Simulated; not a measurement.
Chalcopyrite AgGaS2 was calculated with PBE-D3(BJ) (PAW).

Numerical settings: plane-wave cutoff 520 eV, 8×8×8 k mesh, Fermi–Dirac smearing 0.01 eV, no spin polarisation, scalar-relativistic PAW data made under PBE.

Shape and atoms are relaxed at each volume.

The direct gap at Γ against volume; x = 100 ln(V/21.268 Å³). One gap is withheld.

| V (Å³/atom) | x | gap (eV) |
|---|---|---|
| 20.417 | -4.08 | ? |
| 20.843 | -2.02 | 1.104 |
| 21.268 | 0.00 | 1.040 |
| 21.693 | 1.98 | 0.979 |
| 22.119 | 3.92 | 0.922 |

Question: Fit a straight line to the rows shown, give the volume deformation potential and predict the withheld gap.

Answer: Means of the 4 rows: x̄ = 0.970, ȳ = 1.0112 eV. Σ(x − x̄)(y − ȳ) = -0.6011 and Σ(x − x̄)² = 19.604, so the slope is -0.0307 eV per unit of x, and dE_g/d ln V = -3.1 eV. At x = -4.08: 1.0112 + (-0.0307) × (-4.08 − (0.970)) = 1.166 eV. The run gives 1.174 eV, 0.008 eV above the line, as the curve bends the same way over all rows.

Measured, for comparison: band gap 2.73 eV (temperature not stated, no zero-point or thermal correction, direct or pseudo-direct at Γ; as tabulated in Ghosh et al. (2024), arXiv:2401.16805).

Spin–orbit coupling is not included.

Note: the bulk modulus comes from volumes at which shape and atoms were relaxed.
